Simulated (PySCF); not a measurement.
# C2H2O (oxirene): levels of theory compared

Wanted: a comparison of 6 runs (HF/STO-3G, B3LYP/6-31G*, M06-2X/aug-cc-pVDZ, wB97M-V/aug-cc-pVDZ, wB97X/aug-cc-pVDZ, SCS-MP2/aug-cc-pVDZ) of C2H2O (oxirene). 

Program for the calculation: PySCF 2.14.0.

1 further run of the same task is left out (set aside as unsound or not needed).

## Step 1: The molecule

C2H2O has 5 atoms, charge 0, and is taken as a singlet. As SMILES, `C1=CO1`. Geometry: relaxed at PBE0-D4/def2-TZVP.

Bond lengths: C1–C2 1.260 Å, C1–O3 1.481 Å, C2–O3 1.480 Å, C1–H4 1.071 Å, C2–H5 1.071 Å. Angles: C1–C2–O3 64.8°, C2–C1–O3 64.8°, C1–O3–C2 50.4°, C1–C2–H5 162.0°, O3–C2–H5 133.2°, C2–C1–H4 162.0°, O3–C1–H4 133.2°.

## Step 2: A single-point energy at HF/STO-3G (run 1)

The input, geometry.xyz:

```xyz
5

C     -0.550820    -0.179980    -0.281690
C      0.460490     0.413850     0.178260
O      0.401180    -1.038480     0.459010
H     -1.479160    -0.375050    -0.779730
H      1.168330     1.179640     0.424140
```

The input, run.py:

```python
from pyscf import gto

system = gto.M(
    atom='geometry.xyz',
    charge=0,
    max_memory=1860,
    basis='sto-3g',
    verbose=4,
)

calc0 = system.RHF()
calc0.conv_tol = 1e-10
calc0.kernel()
if not calc0.converged:
    calc0 = calc0.newton().run(calc0.mo_coeff, calc0.mo_occ)

e_tot = calc0.e_tot
print('E = %.10f Eh' % e_tot)
```

On the command line:

```
OMP_NUM_THREADS=1 python run.py
```

Log:

```text
PySCF version 2.14.0

[INPUT] num. atoms = 5
[INPUT] num. electrons = 22
[INPUT] charge = 0
[INPUT] spin (= nelec alpha-beta = 2S) = 0
[INPUT] symmetry False subgroup None
[INPUT] Mole.unit = angstrom
[INPUT] Symbol           X                Y                Z      unit          X                Y                Z       unit  Magmom
[INPUT]  1 C     -0.550820000000  -0.179980000000  -0.281690000000 AA   -1.040898943933  -0.340112907899  -0.532316952029 Bohr   0.0
[INPUT]  2 C      0.460490000000   0.413850000000   0.178260000000 AA    0.870199983101   0.782063156651   0.336862578965 Bohr   0.0
[INPUT]  3 O      0.401180000000  -1.038480000000   0.459010000000 AA    0.758120326653  -1.962442785838   0.867403188437 Bohr   0.0
[INPUT]  4 H     -1.479160000000  -0.375050000000  -0.779730000000 AA   -2.795207294412  -0.708741783018  -1.473476151107 Bohr   0.0
[INPUT]  5 H      1.168330000000   1.179640000000   0.424140000000 AA    2.207823723113   2.229196525582   0.801508438473 Bohr   0.0

nuclear repulsion = 61.8887488414422
number of shells = 11
number of NR pGTOs = 51
number of NR cGTOs = 17
basis = sto-3g
ecp = {}

******** <class 'pyscf.scf.hf.RHF'> ********
method = RHF
initial guess = minao
damping factor = 0
level_shift factor = 0
DIIS = <class 'pyscf.scf.diis.CDIIS'>
diis_start_cycle = 1
diis_space = 8
diis_damp = 0
SCF conv_tol = 1e-10
SCF conv_tol_grad = None
SCF max_cycles = 50
direct_scf = True
direct_scf_tol = 1e-13
Set gradient conv threshold to 1e-05
Initial guess from minao.
init E= -150.274164109997
  HOMO = -0.109303746267078  LUMO = 0.216001002583276  gap/eV = 8.85199
cycle= 1 E= -149.491048833917  delta_E= 0.783  |g|= 0.562  |ddm|= 3.09
  HOMO = -0.101828101276183  LUMO = 0.233820783479347  gap/eV = 9.13347
cycle= 2 E= -149.608853640645  delta_E= -0.118  |g|= 0.205  |ddm|= 1.11
  HOMO = -0.24958364884307  LUMO = 0.316577250105095  gap/eV = 15.40602
cycle= 3 E= -149.622940711497  delta_E= -0.0141  |g|= 0.0238  |ddm|= 0.277
  HOMO = -0.257576680516524  LUMO = 0.30900727728245  gap/eV = 15.41753
cycle= 4 E= -149.623234397232  delta_E= -0.000294  |g|= 0.00334  |ddm|= 0.0522
  HOMO = -0.255770317793291  LUMO = 0.31008055002819  gap/eV = 15.39759
cycle= 5 E= -149.623243517344  delta_E= -9.12e-06  |g|= 0.00137  |ddm|= 0.00827
  HOMO = -0.255763578073661  LUMO = 0.310126105496833  gap/eV = 15.39864
cycle= 6 E= -149.623245483026  delta_E= -1.97e-06  |g|= 0.000179  |ddm|= 0.00526
  HOMO = -0.255773762484247  LUMO = 0.310100970379953  gap/eV = 15.39824
cycle= 7 E= -149.623245510039  delta_E= -2.7e-08  |g|= 5.16e-05  |ddm|= 0.000613
  HOMO = -0.255774699332801  LUMO = 0.310101016515977  gap/eV = 15.39826
cycle= 8 E= -149.62324551086  delta_E= -8.21e-10  |g|= 8.47e-06  |ddm|= 7.46e-05
  HOMO = -0.255774749864155  LUMO = 0.310102194714141  gap/eV = 15.39830
cycle= 9 E= -149.623245510887  delta_E= -2.72e-11  |g|= 6.57e-07  |ddm|= 1.57e-05
  HOMO = -0.255774541607577  LUMO = 0.31010215208509  gap/eV = 15.39829
Extra cycle  E= -149.623245510887  delta_E= -1.71e-13  |g|= 2.68e-07  |ddm|= 1.08e-06
converged SCF energy = -149.623245510887
E = -149.6232455109 Eh
```

Wall time 0.76 s (1 thread of Arm Neoverse V1, shared host); peak memory 0.11 GiB.

## Step 3: The energy at B3LYP/6-31G(d) (spherical functions) (run 2)

The input, run.py:

```python
from pyscf import gto, dft

molecule = gto.M(
    atom='''
C       -0.550820      -0.179980      -0.281690
C        0.460490       0.413850       0.178260
O        0.401180      -1.038480       0.459010
H       -1.479160      -0.375050      -0.779730
H        1.168330       1.179640       0.424140
''',
    basis='6-31g*',
    verbose=4,
    charge=0,
    max_memory=1860,
)

myscf = dft.RKS(molecule)
myscf.xc = 'b3lyp'
myscf.grids.level = 5
myscf.conv_tol = 1e-10
myscf.kernel()
if not myscf.converged:
    myscf = myscf.newton().run(myscf.mo_coeff, myscf.mo_occ)

energy = myscf.e_tot
print('E(%s) = %.9f' % ('B3LYP', energy))
```

On the command line:

```
OMP_NUM_THREADS=1 python run.py
```

Log:

```text
PySCF version 2.14.0

[INPUT] num. atoms = 5
[INPUT] num. electrons = 22
[INPUT] charge = 0
[INPUT] spin (= nelec alpha-beta = 2S) = 0
[INPUT] symmetry False subgroup None
[INPUT] Mole.unit = angstrom
[INPUT] Symbol           X                Y                Z      unit          X                Y                Z       unit  Magmom
[INPUT]  1 C     -0.550820000000  -0.179980000000  -0.281690000000 AA   -1.040898943933  -0.340112907899  -0.532316952029 Bohr   0.0
[INPUT]  2 C      0.460490000000   0.413850000000   0.178260000000 AA    0.870199983101   0.782063156651   0.336862578965 Bohr   0.0
[INPUT]  3 O      0.401180000000  -1.038480000000   0.459010000000 AA    0.758120326653  -1.962442785838   0.867403188437 Bohr   0.0
[INPUT]  4 H     -1.479160000000  -0.375050000000  -0.779730000000 AA   -2.795207294412  -0.708741783018  -1.473476151107 Bohr   0.0
[INPUT]  5 H      1.168330000000   1.179640000000   0.424140000000 AA    2.207823723113   2.229196525582   0.801508438473 Bohr   0.0

nuclear repulsion = 61.8887488414422
number of shells = 22
number of NR pGTOs = 89
number of NR cGTOs = 46
basis = 6-31g*
ecp = {}

******** <class 'pyscf.dft.rks.RKS'> ********
method = RKS
initial guess = minao
damping factor = 0
level_shift factor = 0
DIIS = <class 'pyscf.scf.diis.CDIIS'>
diis_start_cycle = 1
diis_space = 8
diis_damp = 0
SCF conv_tol = 1e-10
SCF conv_tol_grad = None
SCF max_cycles = 50
direct_scf = True
direct_scf_tol = 1e-13
XC library pyscf.dft.libxc version 7.0.0
    S. Lehtola, C. Steigemann, M. J.T. Oliveira, and M. A.L. Marques.,  SoftwareX 7, 1–5 (2018)
XC functionals = b3lyp
    P. J. Stephens, F. J. Devlin, C. F. Chabalowski, and M. J. Frisch.,  J. Phys. Chem. 98, 11623 (1994)
radial grids:
    Treutler-Ahlrichs [JCP 102, 346 (1995); DOI:10.1063/1.469408] (M4) radial grids

becke partition: Becke, JCP 88, 2547 (1988); DOI:10.1063/1.454033
pruning grids: <function nwchem_prune>
grids dens level: 5
symmetrized grids: False
atomic radii adjust function: <function treutler_atomic_radii_adjust>
small_rho_cutoff = 0
Set gradient conv threshold to 1e-05
[... 1 set-up line as earlier in the session ...]
tot grids = 176016
init E= -152.884586040972
  HOMO = -0.248868478482172  LUMO = -0.052011216329559  gap/eV = 5.35676
cycle= 1 E= -152.366604358458  delta_E= 0.518  |g|= 0.668  |ddm|= 2.26
  HOMO = -0.0254038632836333  LUMO = -0.0141034715087924  gap/eV = 0.30750
cycle= 2 E= -152.156738804292  delta_E= 0.21  |g|= 1.21  |ddm|= 1.38
  HOMO = -0.174504334313438  LUMO = 0.0100247239397206  gap/eV = 5.02129
cycle= 3 E= -152.460775439119  delta_E= -0.304  |g|= 0.0726  |ddm|= 0.905
  HOMO = -0.189219297108097  LUMO = -0.00699036246719498  gap/eV = 4.95870
cycle= 4 E= -152.461917265948  delta_E= -0.00114  |g|= 0.0285  |ddm|= 0.0921
  HOMO = -0.184625965070717  LUMO = -0.00127796185907636  gap/eV = 4.98915
cycle= 5 E= -152.462122617924  delta_E= -0.000205  |g|= 0.00433  |ddm|= 0.0283
  HOMO = -0.185042292151473  LUMO = -0.00161649096571814  gap/eV = 4.99127
cycle= 6 E= -152.462125832264  delta_E= -3.21e-06  |g|= 0.00154  |ddm|= 0.00458
  HOMO = -0.185063383944289  LUMO = -0.00163265578492888  gap/eV = 4.99140
cycle= 7 E= -152.462126415451  delta_E= -5.83e-07  |g|= 0.000341  |ddm|= 0.0016
  HOMO = -0.185083075559144  LUMO = -0.00164306560563299  gap/eV = 4.99166
cycle= 8 E= -152.46212644505  delta_E= -2.96e-08  |g|= 2.1e-05  |ddm|= 0.000296
  HOMO = -0.185084774592949  LUMO = -0.00164151329528384  gap/eV = 4.99175
cycle= 9 E= -152.462126445171  delta_E= -1.2e-10  |g|= 2.18e-06  |ddm|= 2.54e-05
  HOMO = -0.185084381743449  LUMO = -0.00164147172637419  gap/eV = 4.99174
cycle= 10 E= -152.462126445172  delta_E= -1.05e-12  |g|= 3.38e-07  |ddm|= 2.59e-06
  HOMO = -0.18508442678436  LUMO = -0.00164148750313053  gap/eV = 4.99174
Extra cycle  E= -152.462126445172  delta_E= -4.55e-13  |g|= 5.81e-07  |ddm|= 7.37e-07
converged SCF energy = -152.462126445172
E(B3LYP) = -152.462126445
```

Run time: 6 s. Hardware: 1 thread of Arm Neoverse V1, shared host; peak memory 0.25 GiB.

Runs 3 to 5 aren't shown in full; the table further down has their settings and results.

## Step 4: The energy at SCS-MP2/aug-cc-pVDZ (run 6)

The input, job.py:

```python
# C1=CO1
from pyscf import gto, scf, mp

system = gto.M(
    atom=[
    ('C', (-0.550820, -0.179980, -0.281690)),
    ('C', (0.460490, 0.413850, 0.178260)),
    ('O', (0.401180, -1.038480, 0.459010)),
    ('H', (-1.479160, -0.375050, -0.779730)),
    ('H', (1.168330, 1.179640, 0.424140)),
],
    basis='aug-cc-pvdz',
    verbose=4,
    charge=0,
    max_memory=1860,
)

mf = scf.RHF(system)
mf.conv_tol = 1e-10
mf.kernel()
if not mf.converged:
    mf = mf.newton().run(mf.mo_coeff, mf.mo_occ)

pt = mp.MP2(mf, frozen=3).run()
energy = mf.e_tot + 1.2 * pt.e_corr_os + pt.e_corr_ss / 3
print('E = %.10f Eh' % energy)
```

On the command line:

```
OMP_NUM_THREADS=1 python job.py
```

Log:

```text
PySCF version 2.14.0

[INPUT] num. atoms = 5
[INPUT] num. electrons = 22
[INPUT] charge = 0
[INPUT] spin (= nelec alpha-beta = 2S) = 0
[INPUT] symmetry False subgroup None
[INPUT] Mole.unit = angstrom
[INPUT] Symbol           X                Y                Z      unit          X                Y                Z       unit  Magmom
[INPUT]  1 C     -0.550820000000  -0.179980000000  -0.281690000000 AA   -1.040898943933  -0.340112907899  -0.532316952029 Bohr   0.0
[INPUT]  2 C      0.460490000000   0.413850000000   0.178260000000 AA    0.870199983101   0.782063156651   0.336862578965 Bohr   0.0
[INPUT]  3 O      0.401180000000  -1.038480000000   0.459010000000 AA    0.758120326653  -1.962442785838   0.867403188437 Bohr   0.0
[INPUT]  4 H     -1.479160000000  -0.375050000000  -0.779730000000 AA   -2.795207294412  -0.708741783018  -1.473476151107 Bohr   0.0
[INPUT]  5 H      1.168330000000   1.179640000000   0.424140000000 AA    2.207823723113   2.229196525582   0.801508438473 Bohr   0.0

nuclear repulsion = 61.8887488414422
number of shells = 34
number of NR pGTOs = 127
number of NR cGTOs = 87
basis = aug-cc-pvdz
ecp = {}

******** <class 'pyscf.scf.hf.RHF'> ********
method = RHF
initial guess = minao
damping factor = 0
level_shift factor = 0
DIIS = <class 'pyscf.scf.diis.CDIIS'>
diis_start_cycle = 1
diis_space = 8
diis_damp = 0
SCF conv_tol = 1e-10
SCF conv_tol_grad = None
SCF max_cycles = 50
direct_scf = True
direct_scf_tol = 1e-13
Set gradient conv threshold to 1e-05
[... 1 set-up line as earlier in the session ...]
init E= -152.179208051815
  HOMO = -0.187197678356879  LUMO = 0.0375761083028235  gap/eV = 6.11641
cycle= 1 E= -151.510151909149  delta_E= 0.669  |g|= 0.615  |ddm|= 3.97
  HOMO = -0.293114576298199  LUMO = 0.0246488723110687  gap/eV = 8.64678
cycle= 2 E= -151.566632344679  delta_E= -0.0565  |g|= 0.464  |ddm|= 0.825
  HOMO = -0.345580951503225  LUMO = 0.0322051321921775  gap/eV = 10.28008
cycle= 3 E= -151.607786899164  delta_E= -0.0412  |g|= 0.0541  |ddm|= 0.401
  HOMO = -0.334068057766545  LUMO = 0.0335672318868877  gap/eV = 10.00387
cycle= 4 E= -151.608796497063  delta_E= -0.00101  |g|= 0.0154  |ddm|= 0.176
  HOMO = -0.339525209482731  LUMO = 0.0336966955349101  gap/eV = 10.15589
cycle= 5 E= -151.608884435494  delta_E= -8.79e-05  |g|= 0.0036  |ddm|= 0.0388
  HOMO = -0.33901964828114  LUMO = 0.0337088390839774  gap/eV = 10.14246
cycle= 6 E= -151.608892369968  delta_E= -7.93e-06  |g|= 0.00109  |ddm|= 0.00945
  HOMO = -0.339243923773153  LUMO = 0.0337398127581974  gap/eV = 10.14940
cycle= 7 E= -151.608893289875  delta_E= -9.2e-07  |g|= 0.00019  |ddm|= 0.00278
  HOMO = -0.339253546491466  LUMO = 0.0337456486261764  gap/eV = 10.14983
cycle= 8 E= -151.608893318597  delta_E= -2.87e-08  |g|= 3.25e-05  |ddm|= 0.000478
  HOMO = -0.339255044753921  LUMO = 0.0337454892421202  gap/eV = 10.14986
cycle= 9 E= -151.608893319456  delta_E= -8.6e-10  |g|= 1.1e-05  |ddm|= 8.02e-05
  HOMO = -0.339254233277955  LUMO = 0.0337455240164696  gap/eV = 10.14984
cycle= 10 E= -151.60889331955  delta_E= -9.34e-11  |g|= 5.45e-06  |ddm|= 2.55e-05
  HOMO = -0.339254187987933  LUMO = 0.0337455088319963  gap/eV = 10.14984
Extra cycle  E= -151.608893319561  delta_E= -1.15e-11  |g|= 3.36e-06  |ddm|= 9.72e-06
converged SCF energy = -151.608893319561

******** <class 'pyscf.mp.mp2.RMP2'> ********
nocc = 8, nmo = 84
frozen orbitals 3
E(RMP2) = -152.074449408263  E_corr = -0.465556088702018
E(SCS-RMP2) = -152.063093622411  E_corr = -0.454200302849454
E_corr(same-spin) = -0.120538850299579
E_corr(oppo-spin) = -0.34501723840244
E = -152.0630936224 Eh
```

It took 2.1 s on 1 thread of Arm Neoverse V1, shared host; peak memory 0.18 GiB.

## Step 5: The series

| run | level | integration grid | nlc grid | energy (Eh) | dipole moment (D) of the reference | HOMO energy (eV) | LUMO energy (eV) | wall time |
| --- | --- | --- | --- | --- | --- | --- | --- | --- |
| 1 | HF/STO-3G | – | – | -149.623246 | 1.70 | -6.96 | 8.44 | 0.76 s |
| 2 | B3LYP/6-31G* (spherical functions) | 5 | – | -152.462126 | 2.47 | -5.04 | -0.04 | 6 s |
| 3 | M06-2X/aug-cc-pVDZ | 5 | – | -152.436254 | 2.33 | -7.40 | -0.01 | 35 s |
| 4 | wB97M-V/aug-cc-pVDZ | 5 | 1 | -152.441409 | 2.35 | -8.30 | 0.43 | 66 s |
| 5 | wB97X/aug-cc-pVDZ | 5 | – | -152.451052 | 2.37 | -8.35 | 1.20 | 23 s |
| 6 | SCS-MP2/aug-cc-pVDZ | – | – | -152.063094 | 2.58 | -9.23 | 0.92 | 2.1 s |

## Step 6: Results

| quantity | value |
| --- | --- |
| run 6: total energy | -152.06309 Eh |
| run 6: dipole moment (Hartree–Fock density) | 2.58 D |
| run 6: HOMO energy (Hartree–Fock orbitals) | -9.23 eV |
| run 6: LUMO energy (Hartree–Fock orbitals) | 0.92 eV |
| run 6: HOMO–LUMO gap (Hartree–Fock orbitals) | 10.15 eV |
| run 6: correlation energy (3 core orbitals frozen) | -454.2 mEh |

In words: Over runs 1, 2, 3, 4, 5 the dipole moment (its size) runs from 1.70 D (HF/STO-3G) to 2.47 D (B3LYP/6-31G*). The two ends differ in method and basis. Over runs 1, 2, 3, 4, 5 the HOMO–LUMO gap runs from 4.99 eV (B3LYP/6-31G*) to 15.40 eV (HF/STO-3G). Totals of different functionals can't be ranked against each other. In run 1 the basis is minimal, so the values are rough. All runs together took 2.2 min, the longest 66 s.
